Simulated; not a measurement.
**bcc Cs: properties by level of theory**

Reference values: lattice constant a 6.039 Å (measured, low-temperature or extrapolated to 0 K; zero-point anharmonic expansion removed; as tabulated in Csonka et al. (2009), arXiv:0903.4037); bulk modulus 2.1 GPa (measured, corrected for temperature and zero-point phonon effects, sources range from 2.1 to 2.3; as tabulated in Levämäki et al. (2014), arXiv:1402.3671).

```csv
level (code),equilibrium lattice constant a (Å),bulk modulus (GPa)
PBE+SOC,6.159,(withheld)
PBE-D3(BJ),6.040,2.2
r²SCAN,6.273,(withheld)
```

### Question
Complete the blanks.

### Answer

- PBE+SOC, bulk modulus (GPa): 2.0
- r²SCAN, bulk modulus (GPa): 1.8

Differences from the reference values (errors of the level alone only where the reference is corrected to a static lattice):

```
level       lattice constant a (%)  bulk modulus (%)
----------  ----------------------  ----------------
PBE+SOC                      +1.99              -4.8
PBE-D3(BJ)                   +0.02              +4.8
r²SCAN                       +3.87             -14.3
```

Nearest: lattice constant a, PBE-D3(BJ); bulk modulus, not told apart by this reference.

The program's density-functional and Hartree–Fock values are scalar-relativistic unless marked +SOC, with PAW data made under PBE.

Differences are worked out from the printed values.

The computed numbers hold no vibrational or temperature effects.
